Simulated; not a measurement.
# AlO (quartet): one geometry, many settings at distance Al1–O2 = 1.459 Å, part 2 of 2

Gaussian basis; the settings change from run to run.

### Step 10. CCSDT(Q)/B/6-31G

in.yaml

```yaml
crystal:
  periodic: [false, false, false]
  atoms:
    - {symbol: Al, position_ang: [0.000000, 0.000000, 0.000000]}
    - {symbol: O, position_ang: [0.000000, 0.000000, 1.459000]}
basis:
  gaussian: {orbitals: 6-31G}
magnetization: {spin_polarized: true, initial_magnetization: 3}
hamiltonian: {xc: {name: r2SCAN}}
correlation: {method: ccsdt_q_b, electrons: valence}
accuracy: high
```

The run is started by

```sh
$ dft run in.yaml --threads 1 --pin off --events-out ev --progress --plain --max-ram 2393MiB
```

The log of the run:

```text
Functional definition: r2SCAN
  name "r2SCAN"
  cite "Furness, Kaplan, Ning, Perdew & Sun, J. Phys. Chem. Lett. 11, 8208 (2020) doi:10.1021/acs.jpclett.0c02405"
  cite "Furness, Kaplan, Ning, Perdew & Sun, J. Phys. Chem. Lett. 11, 9248 (2020) doi:10.1021/acs.jpclett.0c03077"
  parent r2scan
  parameter k0 = 0.174
  parameter k1 = 0.065
  parameter a1 = 4.9479
  exchange = r2scan_x(k0 = k0, k1 = k1, a1 = a1)
  correlation = r2scan_c
415 factors; integrals over basis functions are off by at most 3.3e-9 eV
mean field evaluation 1: about -8630.8152 eV, gradient 2.4e1 eV
mean field evaluation 2: about -8630.8035 eV, gradient 2.4e1 eV
mean field evaluation 4: about -8633.5536 eV, gradient 1.9e0 eV
mean field evaluation 8: about -8633.5821 eV, gradient 4.3e-2 eV
mean field evaluation 16: about -8633.5821 eV, gradient 3.2e-6 eV
mean field evaluation 32: about -8633.2218 eV, gradient 7.2e-9 eV
mean field evaluation 64: about -8633.4918 eV, gradient 3.1e0 eV
mean field evaluation 96: about -8627.1833 eV, gradient 4.8e0 eV
mean field -8633.58209684 eV, -317.2782900067 hartree, gradient 4.4e-8 eV, S^2 3.751623; 10 other end points of the search recorded, 0 dependent functions left out
6 core orbitals not correlated: weight in the atoms' cores, before any rotation towards them, 0.999 or more for the frozen orbitals, at most 0.000 for the correlated occupied ones
reference -8613.02843633 eV, -316.5229569147 hartree; 6, 3 occupied and 10, 13 virtual orbitals, 415 factors
second order -2.72212829 eV of doubles, -0.17162696 eV of singles
cycle   1  -2.80257209 eV  change    8.3e-2 eV  update   7.1e-2
cycle   2  -2.94270191 eV  change   -1.4e-1 eV  update   4.4e-2
cycle   3  -3.02040005 eV  change   -7.8e-2 eV  update   1.6e-2
cycle   4  -3.03139582 eV  change   -1.1e-2 eV  update   1.2e-2
cycle   5  -3.03646422 eV  change   -5.1e-3 eV  update   1.1e-2
cycle   6  -3.04126512 eV  change   -4.8e-3 eV  update   1.1e-2
cycle   7  -3.05060692 eV  change   -9.3e-3 eV  update   1.1e-2
cycle   8  -3.05253763 eV  change   -1.9e-3 eV  update   1.1e-2
cycle   9  -3.06009695 eV  change   -7.6e-3 eV  update   1.1e-2
cycle  10  -3.24626594 eV  change   -1.9e-1 eV  update   1.0e-2
cycle  11  -3.22359548 eV  change    2.3e-2 eV  update   4.2e-3
cycle  12  -3.28249103 eV  change   -5.9e-2 eV  update   4.6e-3
cycle  13  -3.24740663 eV  change    3.5e-2 eV  update   2.1e-3
cycle  14  -3.28134937 eV  change   -3.4e-2 eV  update   2.5e-3
cycle  15  -3.27140716 eV  change    9.9e-3 eV  update   5.4e-4
cycle  16  -3.27953161 eV  change   -8.1e-3 eV  update   5.2e-4
cycle  17  -3.27799286 eV  change    1.5e-3 eV  update   2.3e-4
cycle  18  -3.27588309 eV  change    2.1e-3 eV  update   1.0e-4
cycle  19  -3.27725155 eV  change   -1.4e-3 eV  update   1.1e-4
cycle  20  -3.27715164 eV  change    1.0e-4 eV  update   2.4e-5
cycle  21  -3.27707800 eV  change    7.4e-5 eV  update   1.4e-5
cycle  22  -3.27706196 eV  change    1.6e-5 eV  update   9.8e-6
cycle  23  -3.27709872 eV  change   -3.7e-5 eV  update   6.2e-6
cycle  24  -3.27710594 eV  change   -7.2e-6 eV  update   3.5e-6
cycle  25  -3.27710693 eV  change   -9.9e-7 eV  update   2.3e-6
cycle  26  -3.27710455 eV  change    2.4e-6 eV  update   1.6e-6
cycle  27  -3.27710462 eV  change   -7.5e-8 eV  update   9.2e-7
cycle  28  -3.27710466 eV  change   -3.8e-8 eV  update   5.2e-7
cycle  29  -3.27710480 eV  change   -1.4e-7 eV  update   3.8e-7
cycle  30  -3.27710491 eV  change   -1.1e-7 eV  update   2.2e-7
cycle  31  -3.27710481 eV  change    9.9e-8 eV  update   1.2e-7
cycle  32  -3.27710474 eV  change    7.3e-8 eV  update   5.7e-8
cycle  33  -3.27710466 eV  change    8.0e-8 eV  update   2.8e-8
cycle  34  -3.27710465 eV  change    1.5e-8 eV  update   1.6e-8
cycle  35  -3.27710465 eV  change   -8.9e-9 eV  update   1.1e-8
cycle  36  -3.27710467 eV  change   -1.9e-8 eV  update   7.1e-9
cycle  37  -3.27710469 eV  change   -1.6e-8 eV  update   4.1e-9
cycle  38  -3.27710469 eV  change   -5.1e-9 eV  update   2.3e-9
cycle  39  -3.27710470 eV  change  -6.1e-10 eV  update   1.4e-9
cycle  40  -3.27710469 eV  change    1.4e-9 eV  update  9.8e-10
cycle  41  -3.27710469 eV  change    1.2e-9 eV  update  6.4e-10
cycle  42  -3.27710469 eV  change   5.8e-10 eV  update  4.5e-10
cycle  43  -3.27710469 eV  change   2.3e-10 eV  update  3.1e-10
cycle  44  -3.27710469 eV  change   1.3e-10 eV  update  1.9e-10
cycle  45  -3.27710469 eV  change   9.5e-11 eV  update  1.0e-10
perturbative correction -0.02850441 eV, -0.0010475177 hartree
WARN: these amplitudes may be one of several solutions (largest doubles amplitude 0.81, level shift 0.00 eV)
Total energy: -8616.33404543 eV, -316.6444358085 hartree
```

It took 14 s on 1 thread of Arm Neoverse V2, shared host.

From the report: ⟨S²⟩ of the determinant 3.752 (pure quartet: 3.75); correlation -3.3056 eV; T1 0.014; largest double amplitude 0.81. The orbitals are Kohn-Sham ones, so correlation energy and T1 don't compare with those on Hartree-Fock orbitals. The report flags that the cluster equations may have other roots.

### Step 11. All runs side by side

Where basis and cores are those of an earlier FCI/6-31G run (-8616.3606 eV), and the state is the same kind, the miss against it is given. † marks a result that the program doubts.

```csv
level,correlated,functions,energy (eV),from FCI (meV),time
BCCD(T) on ROHF/6-31G,valence,22,-8616.1794,181.2,0.54 s
CCSD(T) on ROHF/def2-SVPD,valence,47,-8616.6704,,4.4 s
"CASSCF(3,10)/6-31G (mean of several states)",,22,-8612.3665,,0.9 s
"NEVPT4(SD)(3,8)/6-31G †",all,22,-8616.1138,,3 s
CISDT/6-31G,outside noble gas,22,-8616.2630,97.7,3 s
CISD/cc-pVTZ,outside noble gas,64,-8622.5079,,7.5 s
BCCD(T)/cc-pVDZ (on B3LYP orbitals),all,32,-8620.1285,,2.4 s
"CASSCF(3,4)/6-31G",,22,-8613.2599,3100.7,0.6 s
CCSDT(Q)/B/6-31G (on r2SCAN orbitals) †,valence,22,-8616.3340,26.6,14 s
```

### Step 12. Results

The summary covers parts 1 to 2.

| quantity | value |
| --- | --- |
| runs | 9 |
| quickest | BCCD(T) on ROHF/6-31G, 0.54 s |
| slowest | CCSDT(Q)/B/6-31G (on r2SCAN orbitals) †, 14 s |

**Reading.** Total energies in different bases, with other cores or another treatment of relativity can't be set against each other. CCSDT(Q)/B/6-31G (on r2SCAN orbitals) † took 25 times as long as BCCD(T) on ROHF/6-31G; the jobs differ in more than the method. Among the correlated runs with a miss given, it spans +27 to +181 meV. Hartree-Fock, CASSCF and CASCI lack dynamic correlation by design. Cores frozen from Kohn-Sham orbitals shift the total energy.
